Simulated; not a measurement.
# CHP2 (quartet): correlated methods under varied settings at a displaced geometry (v2), part 2 of 2

Gaussian basis; the settings change from run to run. Earlier steps stand in the parts before.

### Step 10. MRCISD+Q(7,5)/STO-3G

in.yaml

```yaml
crystal:
  periodic: [false, false, false]
  atoms:
    - {symbol: P, position_ang: [0.062948, -0.132978, 1.544050]}
    - {symbol: C, position_ang: [-0.101926, 0.611815, 0.008035]}
    - {symbol: P, position_ang: [-0.025305, -0.157028, -1.547754]}
    - {symbol: H, position_ang: [0.057803, 1.621348, 0.018069]}
basis:
  gaussian: {orbitals: STO-3G}
magnetization: {spin_polarized: false, initial_magnetization: 3}
correlation: {method: fic_mrcisd_q, electrons: valence, active_space: {window: {electrons: 7, orbitals: 5}, states: [{multiplicity: 4, weights: [0.5, 1, 0.5, 1]}], root: 0}}
```

Launch:

```bash
$ dft run in.yaml --threads 1 --pin off --events-out ev --progress --plain --max-ram 2393MiB
```

Output:

```text
Functional definition: HF
  name "HF"
  cite "Fock, Z. Phys. 61, 126 (1930) doi:10.1007/BF01340294"
  parent pbe
  exchange = exact_x
  correlation = 0
419 factors; integrals over basis functions are off by at most 2.8e-8 eV
mean field evaluation 1: about -19365.5836 eV, gradient 9.1e0 eV
mean field evaluation 2: about -19365.6306 eV, gradient 9.1e0 eV
mean field evaluation 4: about -19366.1883 eV, gradient 1.0e0 eV
mean field evaluation 8: about -19366.1758 eV, gradient 1.5e-1 eV
mean field evaluation 16: about -19366.2844 eV, gradient 2.8e-5 eV
mean field -19366.28438104 eV, -711.6978240643 hartree, gradient 1.2e-6 eV, S^2 3.750000; 0 other end points of the search recorded, 0 dependent functions left out
reference -19366.28438104 eV, -711.6978240643 hartree; 20, 17 occupied and 4, 7 virtual orbitals, 419 factors
state -19365.83524161 eV, -711.6813184945 hartree
state -19361.95415763 eV, -711.5386912890 hartree
state -19361.16165797 eV, -711.5095674638 hartree
state -19361.04319619 eV, -711.5052140735 hartree
contracted CI cycle   1: correlation 0.00000000 eV, 0.0000000000 hartree, residual 1.33e1 eV
contracted CI cycle   2: correlation -3.87134093 eV, -0.1422691552 hartree, residual 3.41e0 eV
contracted CI cycle   3: correlation -4.24767894 eV, -0.1560993219 hartree, residual 1.38e0 eV
contracted CI cycle   4: correlation -4.32218661 eV, -0.1588374281 hartree, residual 5.36e-1 eV
contracted CI cycle   5: correlation -4.33082060 eV, -0.1591547216 hartree, residual 1.53e-1 eV
contracted CI cycle   6: correlation -4.33146313 eV, -0.1591783342 hartree, residual 4.55e-2 eV
contracted CI cycle   7: correlation -4.33152504 eV, -0.1591806093 hartree, residual 1.43e-2 eV
contracted CI cycle   8: correlation -4.33153179 eV, -0.1591808574 hartree, residual 4.84e-3 eV
contracted CI cycle   9: correlation -4.33153264 eV, -0.1591808886 hartree, residual 2.14e-3 eV
contracted CI cycle  10: correlation -4.33153281 eV, -0.1591808946 hartree, residual 8.45e-4 eV
state -19365.83524161 eV, -711.6813184945 hartree; corrected -19370.87548095 eV, -711.8665438739 hartree
contracted CI cycle   1: correlation 0.00000000 eV, 0.0000000000 hartree, residual 1.13e1 eV
contracted CI cycle   2: correlation -3.21318589 eV, -0.1180824034 hartree, residual 2.55e0 eV
contracted CI cycle   3: correlation -3.44185829 eV, -0.1264859591 hartree, residual 9.14e-1 eV
contracted CI cycle   4: correlation -3.48230059 eV, -0.1279721864 hartree, residual 4.98e-1 eV
contracted CI cycle   5: correlation -3.49491540 eV, -0.1284357721 hartree, residual 2.94e-1 eV
contracted CI cycle   6: correlation -3.50035991 eV, -0.1286358540 hartree, residual 2.22e-1 eV
contracted CI cycle   7: correlation -3.50372742 eV, -0.1287596078 hartree, residual 1.60e-1 eV
contracted CI cycle   8: correlation -3.50478690 eV, -0.1287985430 hartree, residual 7.77e-2 eV
contracted CI cycle   9: correlation -3.50501633 eV, -0.1288069742 hartree, residual 3.43e-2 eV
contracted CI cycle  10: correlation -3.50506798 eV, -0.1288088725 hartree, residual 1.70e-2 eV
contracted CI cycle  11: correlation -3.50508159 eV, -0.1288093727 hartree, residual 8.89e-3 eV
contracted CI cycle  12: correlation -3.50508582 eV, -0.1288095281 hartree, residual 5.74e-3 eV
contracted CI cycle  13: correlation -3.50508767 eV, -0.1288095960 hartree, residual 4.03e-3 eV
contracted CI cycle  14: correlation -3.50508843 eV, -0.1288096240 hartree, residual 2.28e-3 eV
contracted CI cycle  15: correlation -3.50508865 eV, -0.1288096319 hartree, residual 1.09e-3 eV
contracted CI cycle  16: correlation -3.50508870 eV, -0.1288096339 hartree, residual 5.75e-4 eV
contracted CI cycle  17: correlation -3.50508872 eV, -0.1288096345 hartree, residual 3.71e-4 eV
state -19361.95415763 eV, -711.5386912890 hartree; corrected -19366.29310226 eV, -711.6981445631 hartree
contracted CI cycle   1: correlation 0.00000000 eV, 0.0000000000 hartree, residual 1.24e1 eV
contracted CI cycle   2: correlation -3.68563810 eV, -0.1354447019 hartree, residual 3.12e0 eV
contracted CI cycle   3: correlation -4.09553479 eV, -0.1505081274 hartree, residual 1.52e0 eV
contracted CI cycle   4: correlation -4.20015092 eV, -0.1543526995 hartree, residual 8.23e-1 eV
contracted CI cycle   5: correlation -4.23234455 eV, -0.1555357933 hartree, residual 4.35e-1 eV
contracted CI cycle   6: correlation -4.24290713 eV, -0.1559239612 hartree, residual 2.88e-1 eV
contracted CI cycle   7: correlation -4.24754068 eV, -0.1560942411 hartree, residual 1.71e-1 eV
contracted CI cycle   8: correlation -4.24917549 eV, -0.1561543190 hartree, residual 9.62e-2 eV
contracted CI cycle   9: correlation -4.24961484 eV, -0.1561704649 hartree, residual 4.60e-2 eV
contracted CI cycle  10: correlation -4.24970486 eV, -0.1561737730 hartree, residual 2.28e-2 eV
contracted CI cycle  11: correlation -4.24973110 eV, -0.1561747373 hartree, residual 1.31e-2 eV
contracted CI cycle  12: correlation -4.24974243 eV, -0.1561751536 hartree, residual 9.24e-3 eV
contracted CI cycle  13: correlation -4.24974726 eV, -0.1561753313 hartree, residual 5.69e-3 eV
contracted CI cycle  14: correlation -4.24974876 eV, -0.1561753863 hartree, residual 2.79e-3 eV
contracted CI cycle  15: correlation -4.24974912 eV, -0.1561753995 hartree, residual 1.42e-3 eV
contracted CI cycle  16: correlation -4.24974922 eV, -0.1561754032 hartree, residual 7.47e-4 eV
contracted CI cycle  17: correlation -4.24974924 eV, -0.1561754041 hartree, residual 3.79e-4 eV
state -19361.16165797 eV, -711.5095674638 hartree; corrected -19367.02086652 eV, -711.7248894063 hartree
contracted CI cycle   1: correlation 0.00000000 eV, 0.0000000000 hartree, residual 1.22e1 eV
contracted CI cycle   2: correlation -4.18987827 eV, -0.1539751865 hartree, residual 3.38e0 eV
contracted CI cycle   3: correlation -4.73954762 eV, -0.1741751625 hartree, residual 1.92e0 eV
contracted CI cycle   4: correlation -4.90943051 eV, -0.1804182434 hartree, residual 1.01e0 eV
contracted CI cycle   5: correlation -4.95110848 eV, -0.1819498808 hartree, residual 4.06e-1 eV
contracted CI cycle   6: correlation -4.95944541 eV, -0.1822562570 hartree, residual 2.14e-1 eV
contracted CI cycle   7: correlation -4.96196438 eV, -0.1823488276 hartree, residual 1.24e-1 eV
contracted CI cycle   8: correlation -4.96266768 eV, -0.1823746734 hartree, residual 5.73e-2 eV
contracted CI cycle   9: correlation -4.96280076 eV, -0.1823795642 hartree, residual 2.38e-2 eV
contracted CI cycle  10: correlation -4.96282249 eV, -0.1823803627 hartree, residual 1.00e-2 eV
contracted CI cycle  11: correlation -4.96282681 eV, -0.1823805215 hartree, residual 4.32e-3 eV
contracted CI cycle  12: correlation -4.96282787 eV, -0.1823805603 hartree, residual 2.55e-3 eV
contracted CI cycle  13: correlation -4.96282825 eV, -0.1823805742 hartree, residual 1.58e-3 eV
contracted CI cycle  14: correlation -4.96282836 eV, -0.1823805781 hartree, residual 6.96e-4 eV
contracted CI cycle  15: correlation -4.96282837 eV, -0.1823805788 hartree, residual 2.83e-4 eV
contracted CI cycle  16: correlation -4.96282838 eV, -0.1823805789 hartree, residual 1.18e-4 eV
state -19361.04319619 eV, -711.5052140735 hartree; corrected -19369.48036491 eV, -711.8152743052 hartree
Total energy: -19370.87548095 eV, -711.8665438739 hartree
```

It took 0.99 s on 1 thread of Arm Neoverse V1, shared host.

From the report: 10 determinants; active occupations (of the averaged states) 1.76, 1.46, 1.40, 1.36, 1.01.

### Step 11. The runs in one table

Where basis and cores are those of an earlier UCCSDT(Q)/cc-pVDZ run (-19598.0783 eV), and the records show the same count of frozen orbitals and kind of state, the miss against it is given; a blank cell means that this couldn't be shown. † marks a result that the program doubts.

```
                                           level         correlated  functions  energy (eV)  from UCCSDT(Q) (meV)    time
                                     CISD/STO-3G                all         24  -19370.3193                        0.87 s
                              MP2 on UHF/cc-pVDZ            valence         55  -19596.3015                1776.8   1.8 s
                              MP2 on UHF/cc-pVDZ  outside noble gas         55  -19596.3015                1776.8     1 s
                        NEVPT4(SD)(3,4)/STO-3G †  outside noble gas         24  -19370.3910                        0.57 s
                             BCCD on UHF/cc-pVDZ  outside noble gas         55  -19597.6102                 468.1    12 s
                          BCCD(T) on UHF/cc-pVDZ            valence         55  -19598.0024                  75.9    13 s
      NEVPT2(3,4)/6-31G (mean of several states)  outside noble gas         37  -19587.5882                         1.5 s
                                    CISD/cc-pVDZ  outside noble gas         55  -19596.3736                1704.7    27 s
MRCISD+Q(7,5)/STO-3G (lowest root of an average)            valence         24  -19370.8755                        0.99 s
```

### Step 12. Outcome

The summary covers parts 1 to 2.

| quantity | value |
| --- | --- |
| runs | 9 |
| quickest | NEVPT4(SD)(3,4)/STO-3G †, 0.57 s |
| slowest | CISD/cc-pVDZ, 27 s |

**Reading.** Total energies in different bases, with other cores or another treatment of relativity can't be set against each other. CISD/cc-pVDZ took 47 times as long as NEVPT4(SD)(3,4)/STO-3G †; the jobs differ in more than the method. Among the correlated runs with a miss given, it spans +76 to +1777 meV.
